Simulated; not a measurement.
## Property card for K2S

K2S:
```cif
data_K2S
_chemical_formula_sum 'K2 S1'
_space_group_name_H-M_alt 'P 1'
_space_group_IT_number 1
_cell_length_a 5.08458
_cell_length_b 5.08458
_cell_length_c 5.08458
_cell_angle_alpha 60.000
_cell_angle_beta 60.000
_cell_angle_gamma 60.000
loop_
_space_group_symop_operation_xyz
  'x, y, z'
loop_
_atom_site_label
_atom_site_type_symbol
_atom_site_fract_x
_atom_site_fract_y
_atom_site_fract_z
_atom_site_occupancy
K1 K 0.25000 0.25000 0.25000 1
K2 K 0.75000 0.75000 0.75000 1
S1 S 0.00000 0.00000 0.00000 1
```

Space group Fm-3m (No. 225), anti-fluorite; conventional cell a = 7.191 Å, b = 7.191 Å, c = 7.191 Å, α = 90.00°, β = 90.00°, γ = 90.00°.

Method: DFT-LDA with PAW potentials. Structure relaxed to zero pressure with the same functional. Other levels are named where they apply.

### Cell and energy

| Quantity | Result |
|---|---|
| Volume per atom | 30.98 Å³ |
| Density | 1.97 g/cm³ |
| Formation energy from the elements (no fitted shifts) | -1.15 eV/atom |

### Electronic structure

| Property | Result |
|---|---|
| Band gap | 2.31 eV (indirect) |
| Valence-band maximum | at X |
| Conduction-band minimum | at Γ |
| Smallest direct gap on the standard path | 2.62 eV |
| Electron effective mass | 0.34 mₑ (isotropic) |

### Mechanics

| Item | Value |
|---|---|
| Bulk modulus (Birch–Murnaghan fit) | 23.5 GPa |
| Pressure derivative B′ | 4.4 |
| Elastic constants (relaxed ions, GPa) | C11 = 39.6, C12 = 15.5, C44 = 9.8 |
| Mechanical stability | stable (all eigenvalues of C positive) |
| Hill bulk and shear moduli | 23.5 and 10.6 GPa |
| Young's modulus | 27.7 GPa |
| Poisson's ratio | 0.30 |
| Debye temperature from the elastic constants | 246 K |

### Dielectric response

| Property | Result |
|---|---|
| Electronic dielectric constant ε∞ (DFPT) | 3.24 |
| Static dielectric constant ε0 (ions relaxed, cell fixed) | 5.78 |
| Born charges (a third of the trace) | K +0.95, S -1.90 e |

### Phonons

| Property | Result |
|---|---|
| Highest zone-centre frequency (without LO–TO term) | 181 cm⁻¹ |
| Zone-centre stability | no imaginary mode at Γ |
| Dynamical stability on the path | stable (no imaginary branch) |
| Zero-point energy | 24.8 meV/atom |
| Vibrational entropy at 300 K | 38.3 J/(K·mol of atoms) |

Measured values beside these (the calculation is for a static lattice, so differences also hold thermal and zero-point effects unless the basis says static lattice):

```tsv
quantity	measured	LDA	basis and source
a (Å)	7.391	7.191	temperature not stated; as given in Syrotyuk, Shved, Condensed Matter Physics (2015), arXiv:1510.06546
ΔH_f (eV/atom)	-1.31	-1.15	room temperature; 298 K; as given in Yubo Zhang, Daniil A. Kitchaev, Julia Yang et al., npj Computational Materials (2018), doi:10.1038/s41524-018-0065-z
```

The LDA relaxation kept the symmetry of its start. The references are the lowest solids computed at this level, not always the standard phases.

Potentials: the later of the program's two PAW sets.
